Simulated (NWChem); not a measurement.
# CS2 (carbon disulfide): levels of theory compared

We compute a comparison of 5 runs (B2PLYP/cc-pVTZ, BHLYP/cc-pVTZ, CAM-B3LYP/cc-pVTZ, M06-2X/cc-pVTZ, wB97X/cc-pVTZ) of CS2 (carbon disulfide). 

The calculation is run with NWChem 7.3.0.

**What is known from experiment.**

Electron diffraction from laser-aligned molecules in a helium-seeded jet, at a rotational temperature near 30 K, gives a C–S distance of $1.53 \pm 0.03$ Å and an S–S distance of $3.11 \pm 0.03$ Å, consistent with the electronic ground state [1]. Twice the first equals the second within the errors, as a linear molecule requires.

Infrared spectroscopy places the antisymmetric stretch of $^{13}\mathrm{CS_2}$, formed in an irradiated ice of $^{13}\mathrm{C}^{18}\mathrm{O}$ and $\mathrm{CS_2}$ at 7 K, at $1468\ \mathrm{cm^{-1}}$ [2]. The heavier carbon alone lowers this mode by roughly $50\ \mathrm{cm^{-1}}$.

Ultraviolet absorption of jet-cooled vapour, quoted from earlier work, gives $392\ \mathrm{cm^{-1}}$ for the symmetric stretch and $426\ \mathrm{cm^{-1}}$ for the bend of the bent excited state $^1B_2(^1\Sigma_u^+)$ [3]. Quantum beats in time-resolved photoelectron imaging give level spacings of $386 \pm 17$ and $424 \pm 17\ \mathrm{cm^{-1}}$ for the same modes [3], in agreement with absorption. An earlier two-photon study put the antisymmetric stretch of this state at $1567\ \mathrm{cm^{-1}}$ [3]. This value needs caution: the same band was not observed in one-photon absorption, and it exceeds the ground-state value although excitation weakens the bonds.

Hard X-ray photoelectron spectroscopy of the gas reaches states with two 1s holes on one atom and an electron promoted to an empty orbital. Relative to the neutral ground state, a peak at about $639.0 \pm 0.7$ eV is essentially C $1s^{-2}(7\sigma_g^*)$, and one at about $5148.0 \pm 0.7$ eV is assigned to S $1s^{-2}(5\pi^*)$, though it may comprise two states [4]. For the sulphur state, relativity raises the energy by far more than the quoted uncertainty.

Sources

[1] "Imaging of Alignment, Deformation and Dissociation of CS2 Molecules using Ultrafast Electron Diffraction" (2014, arXiv:1410.6429)
[2] "Ice origins of OCS and chemistry of CS2-bearing ice mantles" (2024, arXiv:2410.07736)
[3] "Excited-State Dynamics of CS2 Studied by Photoelectron Imaging with a Time Resolution of 22 fs" (2011, doi:10.1002/asia.201100458)
[4] "Cationic double K-hole pre-edge states of CS2 and SF6" (2017, doi:10.1038/s41598-017-13607-6)

This is context; the session makes no direct comparison.

## Step 1: The structure to begin with

CS2: 3 atoms, total charge 0, spin state singlet. As SMILES, `S=C=S`. Geometry: relaxed at PBE0-D4/def2-TZVP.

Bond lengths: S1–C2 1.548 Å, C2–S3 1.548 Å. Angles: S1–C2–S3 180.0°.

## Step 2: The energy at B2PLYP/cc-pVTZ (run 1)

input.nw reads:

```
echo
start input
memory stack 880 mb heap 220 mb global 1100 mb
geometry noautosym nocenter noautoz
  S      1.357000    -0.156000     0.729100
  C      0.000000     0.000000     0.000000
  S     -1.357000     0.156000    -0.729100
end
basis spherical bse
  S library cc-pVTZ
  C library cc-pVTZ
end
dft
  xc hfexch 0.53 becke88 0.47 lyp 0.73 mp2 0.27
  dftmp2 semidirect
  grid fine
  convergence energy 1e-08
  iterations 100
  mulliken
  print medium
end
mp2
  freeze core 11
end
task dft
```

Started as:

```sh
$ nwchem input.nw > input.out
```

What it wrote:

```text
[...]
          Wavefunction type:  closed shell.
          No. of atoms     :     3
          No. of electrons :    38
[...]
          Charge           :     0
          Spin multiplicity:     1
[...]
          AO basis - number of functions:    98
[...]
              XC Information
              --------------
                     Hartree-Fock (Exact) Exchange  0.530
                    Becke 1988 Exchange Functional  0.470
              Lee-Yang-Parr Correlation Functional  0.730
[...]
 d= 0,ls=0.0,diis     1   -834.0395882047 -9.43D+02  5.27D-03  4.55D-01     3.4
[...]
 d= 0,ls=0.0,diis     8   -834.0913658801 -5.11D-10  1.92D-07  1.12D-09    19.3
         Total DFT energy =     -834.091365880120
      One electron energy =    -1367.818321481191
           Coulomb energy =      480.657336362452
    Exchange-Corr. energy =      -56.296662069389
 Nuclear repulsion energy =      109.366281308007
[...]
      Total Density - Mulliken Population Analysis
     ---------------------------------------------
    Atom       Charge   Shell Charges
 -----------   ------   -------------------------------------------------------
    1 S   16    16.00   2.00  1.87  0.22  1.12  0.63  5.80  0.87  2.30  1.08  0.04  0.06  0.01
    2 C    6     6.00   1.95  0.20  0.86  0.21  0.76  1.40  0.46  0.02  0.13  0.01
    3 S   16    16.00   2.00  1.87  0.22  1.12  0.63  5.80  0.87  2.30  1.08  0.04  0.06  0.01
[...]
  Basis functions       =     98
[...]
```

Wall time 25 s (1 thread of AMD EPYC 9R45 (Zen 5), shared host); peak memory 0.23 GiB.

## Step 3: Energy and gradient at BHLYP/cc-pVTZ (run 2)

a.nw reads:

```
start a
title "CS2"
memory stack 880 mb heap 220 mb global 1100 mb

geometry units atomic noautosym nocenter noautoz
  S    2.56435835  -0.29479728   1.37779932
  C    0.00000000   0.00000000   0.00000000
  S   -2.56435835   0.29479728  -1.37779932
end

basis "ao basis" spherical bse
  S library cc-pVTZ
  C library cc-pVTZ
end

dft
  xc bhlyp
  mult 1
  grid fine
  convergence energy 1e-08
  maxiter 100
  mulliken
  noprint "final vectors analysis"
end

task dft gradient
```

Started as:

```sh
$ nwchem a.nw > a.out
```

What it wrote:

```text
[...]
          Wavefunction type:  closed shell.
          No. of atoms     :     3
          No. of electrons :    38
[...]
          Charge           :     0
          Spin multiplicity:     1
[...]
          AO basis - number of functions:    98
[...]
              XC Information
              --------------
                        BHLYP Method XC Functional
                     Hartree-Fock (Exact) Exchange  0.500
                        Slater Exchange Functional  0.500 local
                    Becke 1988 Exchange Functional  0.500 non-local
              Lee-Yang-Parr Correlation Functional  1.000
[...]
 d= 0,ls=0.0,diis     1   -834.4492807592 -9.44D+02  5.50D-03  4.87D-01     3.4
[...]
 d= 0,ls=0.0,diis     8   -834.5034682031 -4.52D-10  1.60D-07  7.61D-10    19.4
         Total DFT energy =     -834.503468203140
      One electron energy =    -1367.946074385339
           Coulomb energy =      480.790262762689
    Exchange-Corr. energy =      -56.713929989771
 Nuclear repulsion energy =      109.366273409281
[...]
  wavefunction    = closed shell
                         DFT ENERGY GRADIENTS
    atom               coordinates                        gradient
                 x          y          z           x          y          z
   1 S       2.564358  -0.294797   1.377799    0.003742  -0.000430   0.002010
   2 C       0.000000   0.000000   0.000000   -0.000000   0.000000  -0.000000
   3 S      -2.564358   0.294797  -1.377799   -0.003742   0.000430  -0.002010
[...]
```

Run time: 29 s. Hardware: 1 thread of AMD EPYC 9R45 (Zen 5), shared host; peak memory 0.13 GiB.

Runs 3 to 4 aren't shown in full; the table further down has their settings and results.

## Step 4: Energy and gradient at wB97X/cc-pVTZ (run 5)

test.nw reads:

```
START test
TITLE "CS2"
memory total 2200 mb

GEOMETRY units angstrom noautosym nocenter noautoz
  S      1.357000    -0.156000     0.729100
  C      0.000000     0.000000     0.000000
  S     -1.357000     0.156000    -0.729100
END

BASIS spherical bse
  * library cc-pVTZ
END

DFT
  xc wb97x
  mult 1
  grid fine
  convergence energy 1e-08
  maxiter 100
  mulliken
END

TASK dft gradient
```

Started as:

```sh
$ nwchem test.nw > test.out
```

What it wrote:

```text
[...]
          Wavefunction type:  closed shell.
          No. of atoms     :     3
          No. of electrons :    38
[...]
          Charge           :     0
          Spin multiplicity:     1
[...]
          AO basis - number of functions:    98
[...]
              XC Information
              --------------
                       wb97x  Method XC Functional
                     Hartree-Fock (Exact) Exchange  1.000
                         wb97x Exchange Functional  1.000
                      wb97x Correlation Functional  1.000
[...]
 d= 0,ls=0.0,diis     1   -834.4488669805 -9.44D+02  5.05D-03  6.26D-01     5.4
[...]
 d= 0,ls=0.0,diis     8   -834.5060799490 -1.65D-09  5.70D-07  1.80D-08    40.5
         Total DFT energy =     -834.506079948960
      One electron energy =    -1367.969619466951
           Coulomb energy =      480.796819937560
    Exchange-Corr. energy =      -56.699561727576
 Nuclear repulsion energy =      109.366281308007
[...]
  wavefunction    = closed shell
[...]
                         DFT ENERGY GRADIENTS
    atom               coordinates                        gradient
                 x          y          z           x          y          z
   1 S       2.564358  -0.294797   1.377799   -0.000269   0.000031  -0.000145
   2 C       0.000000   0.000000   0.000000   -0.000000   0.000000  -0.000000
   3 S      -2.564358   0.294797  -1.377799    0.000269  -0.000031   0.000145
[...]
```

It took 77 s on 1 thread of AMD EPYC 9R45 (Zen 5), shared host; peak memory 0.14 GiB.

## Step 5: The series

| run | level | task | frozen core orbitals | energy (Eh) | dipole moment (D) | HOMO energy (eV) | LUMO energy (eV) | wall time |
| --- | --- | --- | --- | --- | --- | --- | --- | --- |
| 1 | B2PLYP/cc-pVTZ | energy | 11 | -834.260081 | 0.00 | -8.62 | -0.65 | 25 s |
| 2 | BHLYP/cc-pVTZ | gradient | – | -834.503468 | 0.00 | – | – | 29 s |
| 3 | CAM-B3LYP/cc-pVTZ | gradient | – | -834.530022 | 0.00 | -8.97 | -0.84 | 76 s |
| 4 | M06-2X/cc-pVTZ | gradient | – | -834.486684 | 0.00 | -8.80 | -1.05 | 31 s |
| 5 | wB97X/cc-pVTZ | gradient | – | -834.506080 | 0.00 | -9.96 | 0.10 | 77 s |

## Step 6: Results

```
                       quantity          value
            run 5: total energy  -834.50608 Eh
           run 5: dipole moment         0.00 D
             run 5: HOMO energy       -9.96 eV
             run 5: LUMO energy        0.10 eV
           run 5: HOMO–LUMO gap       10.06 eV
run 5: largest force on an atom     0.016 eV/Å
```

Over runs 1, 3, 4, 5 the HOMO–LUMO gap runs from 7.76 eV (M06-2X/cc-pVTZ) to 10.06 eV (wB97X/cc-pVTZ). Totals of different functionals can't be ranked against each other. All runs together took 4 min, the longest 77 s.
